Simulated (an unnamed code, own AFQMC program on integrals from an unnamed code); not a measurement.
# SiNH2 (doublet): AFQMC on the coupled-cluster ladder at distance Si1–N2 = 3.566 Å, cc-pVDZ, part 2 of 2

unnamed code, Gaussian basis, and an in-house AFQMC program on its integrals; all values are calculated; cc-pVDZ, frozen cores.

## (9) CCSDT(Q) on UHF

in.yaml

```yaml
crystal:
  periodic: [false, false, false]
  atoms:
    - {symbol: Si, position_ang: [0.000000, -0.252653, 1.191657]}
    - {symbol: N, position_ang: [0.000000, 0.441098, -2.306209]}
    - {symbol: H, position_ang: [0.000000, 1.042000, 1.978405]}
    - {symbol: H, position_ang: [0.000000, -0.131656, -3.135135]}
basis:
  gaussian: {orbitals: cc-pVDZ}
magnetization: {spin_polarized: true, initial_magnetization: 1}
correlation: {method: ccsdt_q, electrons: outside_noble_gas}
```

Started as:

```bash
$ dft run in.yaml --threads 1 --pin off --events-out ev --progress --plain --max-ram 1382MiB
```

Standard output:

```text
Functional definition: HF
  name "HF"
  cite "Fock, Z. Phys. 61, 126 (1930) doi:10.1007/BF01340294"
  parent pbe
  exchange = exact_x
  correlation = 0
750 factors; integrals over basis functions are off by at most 1.7e-7 eV
mean field evaluation 1: about -9358.0952 eV, gradient 3.3e1 eV
mean field evaluation 2: about -9358.1161 eV, gradient 3.3e1 eV
mean field evaluation 4: about -9363.9926 eV, gradient 1.7e1 eV
mean field evaluation 8: about -9366.6713 eV, gradient 4.8e0 eV
mean field evaluation 16: about -9371.5456 eV, gradient 3.8e-2 eV
mean field evaluation 32: about -9371.5568 eV, gradient 1.2e-1 eV
mean field evaluation 64: about -9371.4093 eV, gradient 3.2e-1 eV
mean field evaluation 96: about -9370.6465 eV, gradient 5.3e-2 eV
mean field evaluation 128: about -9370.8323 eV, gradient 5.7e0 eV
mean field evaluation 160: about -9371.4257 eV, gradient 1.1e0 eV
mean field evaluation 192: about -9370.4854 eV, gradient 4.2e-3 eV
mean field evaluation 224: about -9365.4014 eV, gradient 1.1e1 eV
mean field evaluation 256: about -9369.1532 eV, gradient 7.6e0 eV
mean field evaluation 288: about -9366.7145 eV, gradient 1.3e1 eV
mean field evaluation 320: about -9370.6538 eV, gradient 1.5e-2 eV
mean field evaluation 352: about -9370.6597 eV, gradient 2.4e-2 eV
mean field evaluation 384: about -9370.6173 eV, gradient 8.3e-1 eV
mean field evaluation 416: about -9370.4854 eV, gradient 1.8e-3 eV
mean field evaluation 448: about -9369.1414 eV, gradient 1.4e-3 eV
mean field evaluation 480: about -9369.1192 eV, gradient 6.3e-1 eV
mean field evaluation 512: about -9368.5932 eV, gradient 5.5e-2 eV
mean field evaluation 544: about -9368.6172 eV, gradient 2.3e-3 eV
mean field evaluation 576: about -9368.5093 eV, gradient 1.3e-2 eV
mean field evaluation 608: about -9368.2021 eV, gradient 4.0e-3 eV
mean field evaluation 640: about -9371.5565 eV, gradient 3.2e-1 eV
mean field evaluation 672: about -9371.4131 eV, gradient 2.6e-4 eV
mean field evaluation 704: about -9368.6162 eV, gradient 3.2e-2 eV
mean field evaluation 736: about -9368.4079 eV, gradient 2.0e-2 eV
mean field evaluation 768: about -9370.6503 eV, gradient 6.1e-2 eV
mean field evaluation 800: about -9370.5243 eV, gradient 3.1e-1 eV
mean field evaluation 832: about -9367.5464 eV, gradient 2.5e-1 eV
mean field evaluation 864: about -9368.2031 eV, gradient 7.5e-3 eV
mean field evaluation 896: about -9367.1292 eV, gradient 9.9e-4 eV
mean field evaluation 928: about -9366.5112 eV, gradient 3.6e-1 eV
mean field evaluation 960: about -9366.3577 eV, gradient 3.1e-3 eV
mean field evaluation 992: about -9369.1414 eV, gradient 6.8e-3 eV
mean field evaluation 1024: about -9367.5218 eV, gradient 2.2e-2 eV
mean field evaluation 1056: about -9368.0223 eV, gradient 1.6e1 eV
mean field evaluation 1088: about -9371.5597 eV, gradient 9.4e-4 eV
mean field evaluation 1120: about -9370.5295 eV, gradient 3.2e-2 eV
mean field evaluation 1152: about -9370.4645 eV, gradient 6.6e-1 eV
mean field evaluation 1184: about -9370.4852 eV, gradient 6.6e-2 eV
mean field evaluation 1216: about -9369.1294 eV, gradient 6.1e-1 eV
mean field evaluation 1248: about -9369.0633 eV, gradient 1.1e0 eV
mean field evaluation 1280: about -9368.5764 eV, gradient 6.6e-1 eV
mean field evaluation 1312: about -9368.5102 eV, gradient 6.1e-2 eV
mean field evaluation 1344: about -9368.2743 eV, gradient 3.6e-1 eV
mean field evaluation 1376: about -9368.4079 eV, gradient 2.6e-2 eV
mean field evaluation 1408: about -9370.5811 eV, gradient 2.7e0 eV
mean field evaluation 1440: about -9371.5596 eV, gradient 1.5e-2 eV
mean field evaluation 1472: about -9371.4131 eV, gradient 6.0e-3 eV
mean field evaluation 1504: about -9370.6539 eV, gradient 1.3e-2 eV
mean field evaluation 1536: about -9370.4840 eV, gradient 4.2e-4 eV
mean field evaluation 1568: about -9369.1444 eV, gradient 3.8e-4 eV
mean field evaluation 1600: about -9368.4080 eV, gradient 5.6e-4 eV
mean field evaluation 1632: about -9368.6172 eV, gradient 4.3e-3 eV
mean field evaluation 1664: about -9368.5107 eV, gradient 1.1e-1 eV
mean field evaluation 1696: about -9368.2699 eV, gradient 5.0e-3 eV
mean field evaluation 1728: about -9366.2991 eV, gradient 2.4e0 eV
mean field evaluation 1760: about -9368.2282 eV, gradient 3.6e-4 eV
mean field evaluation 1792: about -9370.6499 eV, gradient 7.1e-2 eV
mean field evaluation 1824: about -9371.4809 eV, gradient 2.2e0 eV
mean field evaluation 1856: about -9370.4840 eV, gradient 9.0e-4 eV
mean field -9371.55968364 eV, -344.3984661023 hartree, gradient 6.5e-6 eV, S^2 1.795150; 33 other end points of the search recorded, 0 dependent functions left out
determinant -9371.55968364 eV, -344.3984661023 hartree, with singles and doubles -9377.32547795 eV, -344.6103551350 hartree
determinant -9371.41311573 eV, -344.3930798311 hartree, with singles and doubles -9377.20720234 eV, -344.6060085867 hartree
determinant -9370.66025095 eV, -344.3654125607 hartree, with singles and doubles -9376.65437327 eV, -344.5856924932 hartree
determinant -9370.65388972 eV, -344.3651787901 hartree, with singles and doubles -9376.64004273 eV, -344.5851658553 hartree
determinant -9370.52953387 eV, -344.3606087966 hartree, with singles and doubles -9376.54874558 eV, -344.5818107470 hartree
determinant -9370.48541167 eV, -344.3589873358 hartree, with singles and doubles -9376.50672785 eV, -344.5802666240 hartree
determinant -9370.48402284 eV, -344.3589362970 hartree, with singles and doubles -9375.68033680 eV, -344.5498973129 hartree
determinant -9369.14435117 eV, -344.3097042713 hartree, with singles and doubles -9374.93217977 eV, -344.5224030494 hartree
determinant -9369.14140340 eV, -344.3095959428 hartree, with singles and doubles -9374.89837416 eV, -344.5211607159 hartree
determinant -9369.09498473 eV, -344.3078900883 hartree, with singles and doubles -9374.77644723 eV, -344.5166799841 hartree
determinant -9368.61722435 eV, -344.2903327179 hartree, with singles and doubles -9375.06860849 eV, -344.5274167122 hartree
determinant -9368.59481523 eV, -344.2895091982 hartree, with singles and doubles -9375.03879723 eV, -344.5263211686 hartree
determinant -9368.50929487 eV, -344.2863663829 hartree, with singles and doubles -9374.97161618 eV, -344.5238523107 hartree
determinant -9368.40796350 eV, -344.2826425235 hartree, with singles and doubles -9374.89943179 eV, -344.5211995832 hartree
determinant -9368.26986869 eV, -344.2775676330 hartree, with singles and doubles -9374.30222436 eV, -344.4992526150 hartree
determinant -9368.26563577 eV, -344.2774120760 hartree, with singles and doubles -9374.19969093 eV, -344.4954845809 hartree
determinant -9368.22822600 eV, -344.2760372922 hartree, with singles and doubles -9374.28106146 eV, -344.4984748929 hartree
determinant -9368.20311258 eV, -344.2751143913 hartree, with singles and doubles -9374.12486423 eV, -344.4927347505 hartree
determinant -9368.20207463 eV, -344.2750762472 hartree, with singles and doubles -9374.29213699 eV, -344.4988819110 hartree
determinant -9371.55968364 eV, -344.3984661023 hartree, with singles and doubles -9377.32675043 eV, -344.6104018979 hartree
determinant -9371.41311573 eV, -344.3930798311 hartree, with singles and doubles -9377.20712361 eV, -344.6060056936 hartree
6 core orbitals not correlated: weight in the atoms' cores, before any rotation towards them, 1.000 or more for the frozen orbitals, at most 0.000 for the correlated occupied ones
reference -9371.55968364 eV, -344.3984661023 hartree; 6, 5 occupied and 30, 31 virtual orbitals, 750 factors
second order -4.57902461 eV of doubles, -0.00000000 eV of singles
cycle   1  -5.40633172 eV  change   -8.3e-1 eV  update   7.3e-2
cycle   2  -5.83913225 eV  change   -4.3e-1 eV  update   3.5e-2
cycle   3  -5.86925599 eV  change   -3.0e-2 eV  update   1.3e-2
cycle   4  -5.87367216 eV  change   -4.4e-3 eV  update   7.8e-3
cycle   5  -5.87575670 eV  change   -2.1e-3 eV  update   4.9e-3
cycle   6  -5.87666999 eV  change   -9.1e-4 eV  update   3.3e-3
cycle   7  -5.87752639 eV  change   -8.6e-4 eV  update   1.9e-3
cycle   8  -5.87867862 eV  change   -1.2e-3 eV  update   1.1e-3
cycle   9  -5.87871554 eV  change   -3.7e-5 eV  update   8.0e-4
cycle  10  -5.87819547 eV  change    5.2e-4 eV  update   6.3e-4
cycle  11  -5.87803664 eV  change    1.6e-4 eV  update   4.8e-4
cycle  12  -5.87818974 eV  change   -1.5e-4 eV  update   3.0e-4
cycle  13  -5.87839149 eV  change   -2.0e-4 eV  update   2.9e-4
cycle  14  -5.87855414 eV  change   -1.6e-4 eV  update   2.4e-4
cycle  15  -5.87859529 eV  change   -4.1e-5 eV  update   1.3e-4
cycle  16  -5.87859109 eV  change    4.2e-6 eV  update   9.2e-5
cycle  17  -5.87857957 eV  change    1.2e-5 eV  update   7.9e-5
cycle  18  -5.87857190 eV  change    7.7e-6 eV  update   7.4e-5
cycle  19  -5.87858435 eV  change   -1.2e-5 eV  update   7.2e-5
cycle  20  -5.87859854 eV  change   -1.4e-5 eV  update   7.5e-5
cycle  21  -5.87860162 eV  change   -3.1e-6 eV  update   7.2e-5
cycle  22  -5.87859368 eV  change    7.9e-6 eV  update   6.8e-5
cycle  23  -5.87858462 eV  change    9.1e-6 eV  update   6.8e-5
cycle  24  -5.87857771 eV  change    6.9e-6 eV  update   6.7e-5
cycle  25  -5.87858486 eV  change   -7.1e-6 eV  update   6.2e-5
cycle  26  -5.87860387 eV  change   -1.9e-5 eV  update   5.6e-5
cycle  27  -5.87861827 eV  change   -1.4e-5 eV  update   5.3e-5
cycle  28  -5.87862427 eV  change   -6.0e-6 eV  update   5.3e-5
cycle  29  -5.87862197 eV  change    2.3e-6 eV  update   5.7e-5
cycle  30  -5.87861910 eV  change    2.9e-6 eV  update   5.7e-5
cycle  31  -5.87862215 eV  change   -3.1e-6 eV  update   4.0e-5
cycle  32  -5.87862622 eV  change   -4.1e-6 eV  update   3.0e-5
cycle  33  -5.87862809 eV  change   -1.9e-6 eV  update   2.3e-5
cycle  34  -5.87862783 eV  change    2.5e-7 eV  update   1.6e-5
cycle  35  -5.87862615 eV  change    1.7e-6 eV  update   1.3e-5
cycle  36  -5.87862437 eV  change    1.8e-6 eV  update   9.4e-6
cycle  37  -5.87862318 eV  change    1.2e-6 eV  update   7.4e-6
cycle  38  -5.87862324 eV  change   -6.5e-8 eV  update   7.5e-6
cycle  39  -5.87862364 eV  change   -4.0e-7 eV  update   4.9e-6
cycle  40  -5.87862417 eV  change   -5.2e-7 eV  update   5.8e-6
cycle  41  -5.87862442 eV  change   -2.5e-7 eV  update   5.3e-6
cycle  42  -5.87862456 eV  change   -1.4e-7 eV  update   4.3e-6
cycle  43  -5.87862482 eV  change   -2.5e-7 eV  update   4.5e-6
cycle  44  -5.87862514 eV  change   -3.2e-7 eV  update   4.0e-6
cycle  45  -5.87862563 eV  change   -4.9e-7 eV  update   4.9e-6
cycle  46  -5.87862627 eV  change   -6.4e-7 eV  update   3.4e-6
cycle  47  -5.87862691 eV  change   -6.4e-7 eV  update   3.1e-6
cycle  48  -5.87862709 eV  change   -1.8e-7 eV  update   3.4e-6
cycle  49  -5.87862704 eV  change    5.1e-8 eV  update   2.4e-6
cycle  50  -5.87862677 eV  change    2.7e-7 eV  update   2.3e-6
cycle  51  -5.87862643 eV  change    3.5e-7 eV  update   1.9e-6
cycle  52  -5.87862635 eV  change    7.4e-8 eV  update   2.2e-6
cycle  53  -5.87862647 eV  change   -1.2e-7 eV  update   1.4e-6
cycle  54  -5.87862655 eV  change   -7.2e-8 eV  update   9.6e-7
perturbative correction -0.00437498 eV, -0.0001607777 hartree
Total energy: -9377.44268517 eV, -344.6146624209 hartree
```

Wall time 37 s (1 thread of AMD EPYC 7R13 (Zen 3), shared host); peak memory 0.35 GiB.

From the report: ⟨S²⟩ of the determinant 1.795 (pure doublet: 0.75); correlation -5.8830 eV; T1 0.020; largest double amplitude 0.08. The determinant is far from a pure spin state, so its energy mixes those of several spin states (harmless only where they are near-degenerate, as at dissociation).

## (10) Phaseless AFQMC, CISD trial on UHF

It reads the integrals that the CCSD(T) run on this determinant wrote.

Started as:

```bash
$ afqmc ham --method phaseless --trial cisd --walkers 60 --populations 1 --least-time 40 --time-step 0.005 --steps-per-block 50 --equilibration-blocks 40 --max-blocks 300 --target-error 0.0008 --factor-cut 1e-05 --start spin_pure --seed 2234 --release-times 0.24,0.51,0.99,1.62,2.4 --release-step 0.03 --release-every 4 --taylor-order 6
```

Standard output:

```text
orbitals 36  electrons 6 5  factors 242 of 410
reference energy -344.39846440 Eh
CCSD correlation -0.21193563 Eh in 18 cycles, weight of the determinant in the CISD state 0.8831
energy of the start -344.606603 Eh
 block  time / (1/Eh)  mean weight  energy / Eh
     1     0.250  1.0010  -344.605513
     2     0.500  1.0011  -344.607590
     3     0.750  1.0011  -344.611540
     4     1.000  1.0005  -344.612231
     5     1.250  0.9989  -344.611351
     6     1.500  1.0001  -344.610968
     7     1.750  1.0009  -344.613231
     8     2.000  0.9995  -344.612264
     9     2.250  1.0027  -344.611008
    10     2.500  1.0022  -344.612157
    11     2.750  1.0010  -344.615216
    16     4.000  0.9981  -344.614101
    21     5.250  1.0006  -344.618401
    26     6.500  1.0007  -344.611034
    31     7.750  1.0005  -344.610205
    36     9.000  0.9995  -344.610562
    41    10.250  0.9978  -344.612565
    46    11.500  0.9990  -344.619176
    51    12.750  0.9980  -344.612214
    56    14.000  1.0005  -344.615434
    61    15.250  0.9998  -344.614287
    66    16.500  0.9986  -344.614277
    71    17.750  0.9995  -344.617979
    76    19.000  1.0016  -344.616405
    81    20.250  0.9997  -344.613845
    86    21.500  0.9986  -344.613167
    91    22.750  0.9994  -344.608946
    96    24.000  0.9996  -344.613020
   101    25.250  0.9975  -344.610792
   106    26.500  1.0004  -344.614001
   111    27.750  0.9983  -344.622357
   116    29.000  0.9999  -344.612690
   121    30.250  0.9995  -344.611000
   126    31.500  0.9970  -344.615690
   131    32.750  1.0009  -344.610955
   136    34.000  0.9990  -344.613334
   141    35.250  1.0018  -344.611356
   146    36.500  1.0011  -344.612314
   151    37.750  1.0005  -344.618452
   156    39.000  1.0006  -344.621100
   161    40.250  1.0005  -344.610800
   166    41.500  1.0026  -344.611155
   171    42.750  1.0023  -344.613352
   176    44.000  1.0001  -344.614521
   181    45.250  1.0004  -344.613227
   186    46.500  0.9990  -344.618297
   191    47.750  1.0002  -344.609483
   196    49.000  1.0008  -344.613483
blocks merged  error / Eh  count
     1  0.000243  160
     2  0.000302  80
     4  0.000353  40
     8  0.000407  20
    16  0.000373  10
released: time / (1/Eh)  energy / Eh  error  mean overlap
  0.24  -344.613998  0.000376  1.0060
  0.51  -344.613994  0.000339  1.0019
  0.99  -344.614857  0.000509  0.9790
  1.62  -344.614542  0.000545  0.9901
  2.40  -344.614688  0.000565  0.9603
energy -344.614146 +/- 0.000407 Eh
```

Hardware: 1 thread of AMD EPYC 7R13 (Zen 3), shared host.

Energy -9377.4286 ± 0.0111 eV. Caveats: constraint bias not in the error.

## (11) Phaseless AFQMC, single-determinant trial on UHF

It reads the integrals that the CCSD(T) run on this determinant wrote.

Started as:

```bash
$ afqmc ham --method phaseless --trial hf --walkers 120 --populations 1 --least-time 40 --time-step 0.005 --steps-per-block 20 --equilibration-blocks 160 --max-blocks 600 --target-error 0.0024000000000000002 --factor-cut 1e-05 --start spin_pure --seed 2250 --taylor-order 6
```

Standard output:

```text
orbitals 36  electrons 6 5  factors 242 of 410
reference energy -344.39846440 Eh
CCSD correlation -0.21193563 Eh in 18 cycles, weight of the determinant in the CISD state 0.8831
energy of the start -344.399594 Eh
 block  time / (1/Eh)  mean weight  energy / Eh
     1     0.100  1.0015  -344.443402
     2     0.200  1.0002  -344.478481
     3     0.300  0.9996  -344.509900
     4     0.400  1.0032  -344.521819
     5     0.500  1.0006  -344.534315
     6     0.600  1.0005  -344.554023
     7     0.700  1.0021  -344.572278
     8     0.800  1.0007  -344.586331
     9     0.900  1.0016  -344.588098
    10     1.000  1.0004  -344.598822
    15     1.500  1.0005  -344.572777
    29     2.900  0.9998  -344.622952
    43     4.300  1.0020  -344.610504
    57     5.700  1.0006  -344.617572
    71     7.100  1.0008  -344.628690
    85     8.500  1.0014  -344.642400
    99     9.900  1.0017  -344.600081
   113    11.300  1.0007  -344.620546
   127    12.700  0.9975  -344.591264
   141    14.100  0.9997  -344.593112
   155    15.500  0.9989  -344.601747
   169    16.900  0.9993  -344.654144
   183    18.300  0.9995  -344.612435
   197    19.700  1.0007  -344.625400
   211    21.100  0.9992  -344.600903
   225    22.500  0.9989  -344.590507
   239    23.900  1.0003  -344.676352
   253    25.300  1.0004  -344.618369
   267    26.700  1.0016  -344.643787
   281    28.100  1.0004  -344.624995
   295    29.500  1.0008  -344.617445
   309    30.900  1.0011  -344.614144
   323    32.300  1.0008  -344.594854
   337    33.700  1.0002  -344.636272
   351    35.100  1.0027  -344.653947
   365    36.500  1.0025  -344.610430
   379    37.900  0.9997  -344.602968
   393    39.300  0.9994  -344.617464
   407    40.700  0.9999  -344.601467
   421    42.100  0.9984  -344.609546
   435    43.500  0.9913  -344.628877
   449    44.900  1.0004  -344.627522
   463    46.300  1.0016  -344.630124
   477    47.700  1.0013  -344.617476
   491    49.100  1.0004  -344.599948
   505    50.500  1.0015  -344.607906
   519    51.900  1.0008  -344.622198
   533    53.300  1.0002  -344.625114
   547    54.700  0.9995  -344.610864
blocks merged  error / Eh  count
     1  0.000961  400
     2  0.001259  200
     4  0.001634  100
     8  0.001988  50
    16  0.002206  25
    32  0.002181  12
energy -344.617768 +/- 0.002206 Eh
```

Energy -9377.5272 ± 0.0600 eV. The run doesn't count as converged. Caveats: constraint bias not in the error; halves of the run differ.

## (12) AFQMC on the ladder

On the UHF determinant, counted from CCSDT(Q) (a yardstick, not exact):

| level | energy (eV) | from CCSDT(Q) (kcal/mol) | statistical error (kcal/mol) |
| --- | --- | --- | --- |
| HF | -9371.5596 | +135.67 |  |
| MP2 | -9376.1386 | +30.07 |  |
| CCSD | -9377.3267 | +2.67 |  |
| CCSD(T) | -9377.4153 | +0.63 |  |
| CCSDT(Q) | -9377.4427 | 0.00 |  |
| Phaseless AFQMC, CISD trial, step 0.005, 60 walkers | -9377.4286 | +0.32 | 0.26 |

The functionals' totals stand on their own zeros and serve differences with other points: PBE -9387.484 eV; r2SCAN -9391.958 eV; PBE0 -9388.532 eV; B3LYP -9394.248 eV; wB97M-V -9392.351 eV; B2PLYP -9388.808 eV.

## (13) Outcome

What follows sums up all 2 parts.

| quantity | value |
| --- | --- |
| CCSD(T) on UHF from CCSDT(Q) | +0.63 kcal/mol |
| Phaseless AFQMC, CISD trial on UHF from CCSDT(Q) | +0.32 ± 0.26 kcal/mol |

On UHF the phaseless walk with the CISD trial lies +0.32 kcal/mol from CCSDT(Q), within three error bars. Error bars are statistical and leave out the constraint, the time step and what remains of the start.
